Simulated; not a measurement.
# Si₂C (singlet): one geometry, many settings at a displaced geometry (v2)

Aim: run Si₂C (singlet) at one geometry under a spread of methods and options, and see what each costs and gives.

Method: the settings change from run to run; program: unnamed code, Gaussian basis.

12 further runs of the same task are left out: 3 that didn't finish, 9 set aside as unsound or not needed.

### 1 What is computed

The geometry is a PBE0/def2-TZVP stationary point (not a proven minimum) with its atoms shifted at random (size 0.100 Å).

3 atoms, charge 0, spin multiplicity 1.

Atoms are counted from 1 here; the program's logs count them from 0.

Bond lengths: C1–Si2 1.712 Å, C1–Si3 1.677 Å. Angles: Si2–C1–Si3 119.2°.

### 2 HF/STO-3G

in.yaml

```yaml
crystal:
  periodic: [false, false, false]
  atoms:
    - {symbol: C, position_ang: [0.104269, -0.698297, -0.006182]}
    - {symbol: Si, position_ang: [-0.060605, 0.165525, 1.462592]}
    - {symbol: Si, position_ang: [0.016015, 0.133101, -1.459948]}
basis:
  gaussian: {orbitals: STO-3G, point_charges: [{charge: 1.00, position_ang: [2.667, -0.830, 0.556]}]}
magnetization: {spin_polarized: true, initial_magnetization: 0}
hamiltonian: {xc: hf}
output: {forces: true, orbitals: {seedname: orbitals}}
```

Launch:

```bash
$ dft run in.yaml --threads 1 --pin off --events-out ev --progress --plain --max-ram 2393MiB
```

The program printed:

```text
Functional definition: HF
  name "HF"
  cite "Fock, Z. Phys. 61, 126 (1930) doi:10.1007/BF01340294"
  parent pbe
  exchange = exact_x
  correlation = 0
255 factors; integrals over basis functions are off by at most 2.1e-5 eV
mean field evaluation 1: about -16552.5746 eV, gradient 2.3e1 eV
mean field evaluation 2: about -16552.5982 eV, gradient 2.3e1 eV
mean field evaluation 4: about -16556.0328 eV, gradient 8.5e-1 eV
mean field evaluation 8: about -16556.0439 eV, gradient 1.3e-2 eV
mean field evaluation 16: about -16556.0439 eV, gradient 5.4e-3 eV
mean field evaluation 32: about -16556.0027 eV, gradient 4.7e-1 eV
mean field evaluation 64: about -16556.0433 eV, gradient 3.1e-2 eV
mean field evaluation 96: about -16548.0417 eV, gradient 1.7e1 eV
mean field evaluation 128: about -16556.0388 eV, gradient 1.9e-1 eV
mean field evaluation 160: about -16543.0343 eV, gradient 8.9e0 eV
mean field -16556.04391974 eV, -608.4233919607 hartree, gradient 5.8e-6 eV, S^2 0.002536; 3 other end points of the search recorded, 0 dependent functions left out
the calculation of the forces begins
reference -16556.04391974 eV, -608.4233919607 hartree; 17, 17 occupied and 6, 6 virtual orbitals, 255 factors
Total energy: -16556.04391974 eV, -608.4233919607 hartree
Atom 0 at     0.104269    -0.698297    -0.006182 Å, force     0.812029     3.199025     1.786046 eV/Å
Atom 1 at    -0.060605     0.165525     1.462592 Å, force    -0.050263    -1.926047    -3.654795 eV/Å
Atom 2 at     0.016015     0.133101    -1.459948 Å, force    -0.247479    -1.042370     2.035030 eV/Å
Dipole moment:    -0.232530     0.318480    -0.075823 e Å
```

It took 0.39 s on 1 thread of Arm Neoverse V2, shared host.

From the report: ⟨S²⟩ of the determinant 0.003 (pure singlet: 0.00).

### 3 MP2 on UHF/cc-pVDZ

in.yaml

```yaml
crystal:
  periodic: [false, false, false]
  atoms:
    - {symbol: C, position_ang: [0.104269, -0.698297, -0.006182]}
    - {symbol: Si, position_ang: [-0.060605, 0.165525, 1.462592]}
    - {symbol: Si, position_ang: [0.016015, 0.133101, -1.459948]}
basis:
  gaussian: {orbitals: cc-pVDZ}
magnetization: {spin_polarized: true, initial_magnetization: 0}
correlation: {method: mp2, electrons: all}
```

Same command.

The program printed:

```text
Functional definition: HF
  name "HF"
  cite "Fock, Z. Phys. 61, 126 (1930) doi:10.1007/BF01340294"
  parent pbe
  exchange = exact_x
  correlation = 0
503 factors; integrals over basis functions are off by at most 7.8e-4 eV
mean field evaluation 1: about -16748.5507 eV, gradient 2.4e1 eV
mean field evaluation 2: about -16748.5563 eV, gradient 2.4e1 eV
mean field evaluation 4: about -16751.7648 eV, gradient 2.0e0 eV
mean field evaluation 8: about -16751.8098 eV, gradient 3.5e-3 eV
mean field evaluation 16: about -16751.8095 eV, gradient 8.4e-2 eV
mean field evaluation 32: about -16751.7894 eV, gradient 5.2e-1 eV
mean field -16751.80979231 eV, -615.6176550827 hartree, gradient 4.2e-6 eV, S^2 0.000000; 6 other end points of the search recorded, 0 dependent functions left out
reference -16751.80979231 eV, -615.6176550827 hartree; 17, 17 occupied and 33, 33 virtual orbitals, 503 factors
second order -8.11512662 eV of doubles, -0.00000000 eV of singles
Total energy: -16759.92491892 eV, -615.9158804853 hartree
```

Wall time 0.81 s (1 thread of Arm Neoverse V2, shared host).

From the report: ⟨S²⟩ of the determinant 0.000 (pure singlet: 0.00).

### 4 BCCD on RHF/def2-SVP

Changes to in.yaml since step 3:

```diff
@@ -7,4 +7,5 @@
 basis:
-  gaussian: {orbitals: cc-pVDZ}
-magnetization: {spin_polarized: true, initial_magnetization: 0}
-correlation: {method: mp2, electrons: all}
+  gaussian: {orbitals: def2-SVP}
+magnetization: {spin_polarized: false}
+hamiltonian: {pseudopotentials: {relativity: none}}
+correlation: {method: bccd, electrons: all}
```

The command is unchanged.

The program printed:

```text
Functional definition: HF
  name "HF"
  cite "Fock, Z. Phys. 61, 126 (1930) doi:10.1007/BF01340294"
  parent pbe
  exchange = exact_x
  correlation = 0
476 factors; integrals over basis functions are off by at most 7.8e-4 eV
mean field evaluation 1: about -16742.4878 eV, gradient 3.4e1 eV
mean field evaluation 2: about -16742.5205 eV, gradient 3.4e1 eV
mean field evaluation 4: about -16745.7505 eV, gradient 2.8e0 eV
mean field evaluation 8: about -16745.7968 eV, gradient 1.2e-1 eV
mean field evaluation 16: about -16743.2128 eV, gradient 2.9e1 eV
mean field -16745.79702419 eV, -615.3966899300 hartree, gradient 1.9e-6 eV, S^2 0.000000; 0 other end points of the search recorded, 0 dependent functions left out
reference -16745.79702419 eV, -615.3966899300 hartree; 17, 17 occupied and 33, 33 virtual orbitals, 476 factors
second order -8.14378150 eV of doubles, -0.00000000 eV of singles
cycle   1  -8.23536216 eV  change   -9.2e-2 eV  update   1.1e-1
cycle   2  -8.59409893 eV  change   -3.6e-1 eV  update   3.7e-2
cycle   3  -8.66936082 eV  change   -7.5e-2 eV  update   2.0e-2
cycle   4  -8.66344788 eV  change    5.9e-3 eV  update   7.3e-3
cycle   5  -8.66389738 eV  change   -4.5e-4 eV  update   3.6e-3
cycle   6  -8.66408157 eV  change   -1.8e-4 eV  update   1.4e-3
cycle   7  -8.66351797 eV  change    5.6e-4 eV  update   5.3e-4
cycle   8  -8.66339821 eV  change    1.2e-4 eV  update   2.1e-4
cycle   9  -8.66342098 eV  change   -2.3e-5 eV  update   7.3e-5
cycle  10  -8.66339825 eV  change    2.3e-5 eV  update   2.5e-5
Total energy: -16754.46042244 eV, -615.7150639435 hartree
```

Wall time 1.1 s (1 thread of Arm Neoverse V2, shared host).

From the report: correlation -8.6634 eV; largest double amplitude 0.07.

### 5 CCSD(T)/cc-pVDZ

in.yaml

```yaml
crystal:
  periodic: [false, false, false]
  atoms:
    - {symbol: C, position_ang: [0.104269, -0.698297, -0.006182]}
    - {symbol: Si, position_ang: [-0.060605, 0.165525, 1.462592]}
    - {symbol: Si, position_ang: [0.016015, 0.133101, -1.459948]}
basis:
  gaussian: {orbitals: cc-pVDZ}
magnetization: {spin_polarized: true, initial_magnetization: 0}
hamiltonian: {xc: {name: PBE}}
correlation: {method: ccsd_t, electrons: valence}
```

The command is unchanged.

The program printed:

```text
Functional definition: PBE
  name "PBE"
  cite "Perdew, Burke & Ernzerhof, Phys. Rev. Lett. 77, 3865 (1996) doi:10.1103/PhysRevLett.77.3865"
  parent pbe
  parameter kappa = 0.804
  parameter beta = 0.06672455060314922
  exchange = pbe_x(kappa = kappa, mu = beta*pi^2/3)
  correlation = pbe_c(beta = beta)
503 factors; integrals over basis functions are off by at most 7.8e-4 eV
mean field evaluation 1: about -16762.6747 eV, gradient 5.6e1 eV
mean field evaluation 2: about -16762.6750 eV, gradient 5.6e1 eV
mean field evaluation 4: about -16774.5349 eV, gradient 2.5e1 eV
mean field evaluation 8: about -16779.4466 eV, gradient 7.6e-1 eV
mean field evaluation 16: about -16779.4519 eV, gradient 6.2e-5 eV
mean field evaluation 32: about -16753.2421 eV, gradient 1.5e1 eV
mean field -16779.45188929 eV, -616.6334834105 hartree, gradient 6.5e-6 eV, S^2 0.000000; 2 other end points of the search recorded, 0 dependent functions left out
11 core orbitals not correlated: weight in the atoms' cores, before any rotation towards them, 1.000 or more for the frozen orbitals, at most 0.000 for the correlated occupied ones
reference -16751.12690183 eV, -615.5925593207 hartree; 6, 6 occupied and 33, 33 virtual orbitals, 503 factors
second order -8.35519521 eV of doubles, -0.38839368 eV of singles
cycle   1  -8.23335983 eV  change    5.0e-1 eV  update   1.3e-1
cycle   2  -8.65956863 eV  change   -4.3e-1 eV  update   4.9e-2
cycle   3  -8.77098944 eV  change   -1.1e-1 eV  update   1.5e-2
cycle   4  -8.77516245 eV  change   -4.2e-3 eV  update   5.1e-3
cycle   5  -8.77727816 eV  change   -2.1e-3 eV  update   1.7e-3
cycle   6  -8.77704152 eV  change    2.4e-4 eV  update   5.1e-4
cycle   7  -8.77704890 eV  change   -7.4e-6 eV  update   2.1e-4
cycle   8  -8.77715717 eV  change   -1.1e-4 eV  update   7.6e-5
cycle   9  -8.77716258 eV  change   -5.4e-6 eV  update   2.7e-5
cycle  10  -8.77715490 eV  change    7.7e-6 eV  update   9.9e-6
perturbative correction -0.59443598 eV, -0.0218451192 hartree
Total energy: -16760.49849271 eV, -615.9369589333 hartree
```

Run time: 3.1 s. Hardware: 1 thread of Arm Neoverse V2, shared host.

From the report: ⟨S²⟩ of the determinant 0.000 (pure singlet: 0.00); correlation -9.3716 eV; T1 0.020; largest double amplitude 0.07. The orbitals are Kohn-Sham ones, so correlation energy and T1 don't compare with those on Hartree-Fock orbitals.

### 6 CCSDT on RHF/6-31G

in.yaml

```yaml
crystal:
  periodic: [false, false, false]
  atoms:
    - {symbol: C, position_ang: [0.104269, -0.698297, -0.006182]}
    - {symbol: Si, position_ang: [-0.060605, 0.165525, 1.462592]}
    - {symbol: Si, position_ang: [0.016015, 0.133101, -1.459948]}
basis:
  gaussian: {orbitals: 6-31G, fitting: {mean_field: def2-universal-jkfit}}
magnetization: {spin_polarized: false}
correlation: {method: ccsdt, electrons: valence}
output: {forces: true}
```

Same command.

The program printed:

```text
Functional definition: HF
  name "HF"
  cite "Fock, Z. Phys. 61, 126 (1930) doi:10.1007/BF01340294"
  parent pbe
  exchange = exact_x
  correlation = 0
331 factors; integrals over basis functions are off by at most 6.5e-4 eV
mean field evaluation 1: about -16746.0552 eV, gradient 3.1e1 eV
mean field evaluation 2: about -16746.2293 eV, gradient 2.9e1 eV
mean field evaluation 4: about -16748.8965 eV, gradient 3.3e-1 eV
mean field evaluation 8: about -16746.0533 eV, gradient 3.1e1 eV
mean field -16748.89785860 eV, -615.5106434928 hartree, gradient 1.9e-6 eV, S^2 0.000000; 0 other end points of the search recorded, 0 dependent functions left out
11 core orbitals not correlated: weight in the atoms' cores, before any rotation towards them, 1.000 or more for the frozen orbitals, at most 0.000 for the correlated occupied ones
reference -16748.89785860 eV, -615.5106434928 hartree; 6, 6 occupied and 18, 18 virtual orbitals, 331 factors
second order -5.29735571 eV of doubles, -0.00000000 eV of singles
cycle   1  -5.12541397 eV  change    1.7e-1 eV  update   1.3e-1
cycle   2  -5.61287159 eV  change   -4.9e-1 eV  update   7.4e-2
cycle   3  -5.91851173 eV  change   -3.1e-1 eV  update   3.0e-2
cycle   4  -5.91273855 eV  change    5.8e-3 eV  update   1.0e-2
cycle   5  -5.91637345 eV  change   -3.6e-3 eV  update   6.1e-3
cycle   6  -5.91758792 eV  change   -1.2e-3 eV  update   2.2e-3
cycle   7  -5.91960210 eV  change   -2.0e-3 eV  update   1.2e-3
cycle   8  -5.91949070 eV  change    1.1e-4 eV  update   5.6e-4
cycle   9  -5.91854326 eV  change    9.5e-4 eV  update   2.9e-4
cycle  10  -5.91862516 eV  change   -8.2e-5 eV  update   9.8e-5
cycle  11  -5.91877312 eV  change   -1.5e-4 eV  update   4.7e-5
cycle  12  -5.91873379 eV  change    3.9e-5 eV  update   2.2e-5
cycle  13  -5.91872455 eV  change    9.2e-6 eV  update   9.4e-6
cycle  14  -5.91872023 eV  change    4.3e-6 eV  update   3.1e-6
cycle  15  -5.91871803 eV  change    2.2e-6 eV  update   1.7e-6
cycle  16  -5.91871969 eV  change   -1.7e-6 eV  update   7.0e-7
cycle  17  -5.91872080 eV  change   -1.1e-6 eV  update   3.7e-7
the calculation of the forces begins
Total energy: -16754.81657940 eV, -615.7281524703 hartree
Atom 0 at     0.104269    -0.698297    -0.006182 Å, force     0.183150    -1.424417     1.190092 eV/Å
Atom 1 at    -0.060605     0.165525     1.462592 Å, force    -0.101800     0.389731     1.778755 eV/Å
Atom 2 at     0.016015     0.133101    -1.459948 Å, force    -0.081350     1.034687    -2.968847 eV/Å
Dipole moment:    -0.022753     0.147936     0.028314 e Å
```

Wall time 3 s (1 thread of Arm Neoverse V2, shared host).

From the report: correlation -5.9187 eV; T1 0.023; largest double amplitude 0.10.

### 7 BCCD(T) on RHF/def2-SVP

Changes to in.yaml since step 6:

```diff
@@ -7,5 +7,6 @@
 basis:
-  gaussian: {orbitals: 6-31G, fitting: {mean_field: def2-universal-jkfit}}
+  gaussian: {orbitals: def2-SVP}
 magnetization: {spin_polarized: false}
-correlation: {method: ccsdt, electrons: valence}
+correlation: {method: bccd_t, electrons: all}
+scf: {omitted_lower_state_checks: [cluster_reference]}
 output: {forces: true}
```

Same command.

The program printed:

```text
Functional definition: HF
  name "HF"
  cite "Fock, Z. Phys. 61, 126 (1930) doi:10.1007/BF01340294"
  parent pbe
  exchange = exact_x
  correlation = 0
these checks for a lower state are left out or cut short: cluster_reference
476 factors; integrals over basis functions are off by at most 7.8e-4 eV
mean field evaluation 1: about -16742.4878 eV, gradient 3.4e1 eV
mean field evaluation 2: about -16742.5205 eV, gradient 3.4e1 eV
mean field evaluation 4: about -16745.7505 eV, gradient 2.8e0 eV
mean field evaluation 8: about -16745.7968 eV, gradient 1.2e-1 eV
mean field -16745.79702419 eV, -615.3966899300 hartree, gradient 1.9e-6 eV, S^2 0.000000; 0 other end points of the search recorded, 0 dependent functions left out
reference -16745.79702419 eV, -615.3966899300 hartree; 17, 17 occupied and 33, 33 virtual orbitals, 476 factors
second order -8.14378150 eV of doubles, -0.00000000 eV of singles
cycle   1  -8.23536211 eV  change   -9.2e-2 eV  update   1.1e-1
cycle   2  -8.59409895 eV  change   -3.6e-1 eV  update   3.7e-2
cycle   3  -8.66936059 eV  change   -7.5e-2 eV  update   2.0e-2
cycle   4  -8.66344781 eV  change    5.9e-3 eV  update   7.3e-3
cycle   5  -8.66389767 eV  change   -4.5e-4 eV  update   3.6e-3
cycle   6  -8.66408170 eV  change   -1.8e-4 eV  update   1.4e-3
cycle   7  -8.66351790 eV  change    5.6e-4 eV  update   5.3e-4
cycle   8  -8.66339816 eV  change    1.2e-4 eV  update   2.1e-4
cycle   9  -8.66342111 eV  change   -2.3e-5 eV  update   7.3e-5
cycle  10  -8.66339830 eV  change    2.3e-5 eV  update   2.5e-5
cycle  11  -8.66339831 eV  change   -1.2e-8 eV  update   9.7e-6
cycle  12  -8.66340035 eV  change   -2.0e-6 eV  update   3.8e-6
perturbative correction -0.58709178 eV, -0.0215752248 hartree
the calculation of the forces begins
mean field evaluation 16: about -16745.7735 eV, gradient 3.4e-1 eV
Total energy: -16755.04751632 eV, -615.7366392455 hartree
Atom 0 at     0.104269    -0.698297    -0.006182 Å, force     0.054005    -0.551900     1.151508 eV/Å
Atom 1 at    -0.060605     0.165525     1.462592 Å, force     0.010757    -0.054252    -0.108616 eV/Å
Atom 2 at     0.016015     0.133101    -1.459948 Å, force    -0.064762     0.606152    -1.042892 eV/Å
Dipole moment:    -0.026793     0.175285     0.026786 e Å
Checks for a lower state left out: cluster_reference
```

Run time: 9 s. Hardware: 1 thread of Arm Neoverse V2, shared host.

From the report: correlation -9.2505 eV; largest double amplitude 0.07.

### 8 The runs in one table

```csv
level,correlated,functions,energy (eV),time
HF/STO-3G (beside a point charge),,23,-16556.0439,0.39 s
MP2 on UHF/cc-pVDZ,all,50,-16759.9249,0.81 s
BCCD on RHF/def2-SVP,all,50,-16754.4604,1.1 s
CCSD(T)/cc-pVDZ (on PBE orbitals),valence,50,-16760.4985,3.1 s
CCSDT on RHF/6-31G,valence,35,-16754.8166,3 s
BCCD(T) on RHF/def2-SVP,all,50,-16755.0475,9 s
```

### 9 Summary of results

| quantity | value |
| --- | --- |
| runs | 6 |
| quickest | HF/STO-3G (beside a point charge), 0.39 s |
| slowest | BCCD(T) on RHF/def2-SVP, 9 s |

What this shows: Total energies in different bases, with other cores or another treatment of relativity can't be set against each other. BCCD(T) on RHF/def2-SVP took 23 times as long as HF/STO-3G (beside a point charge); the jobs differ in more than the method.
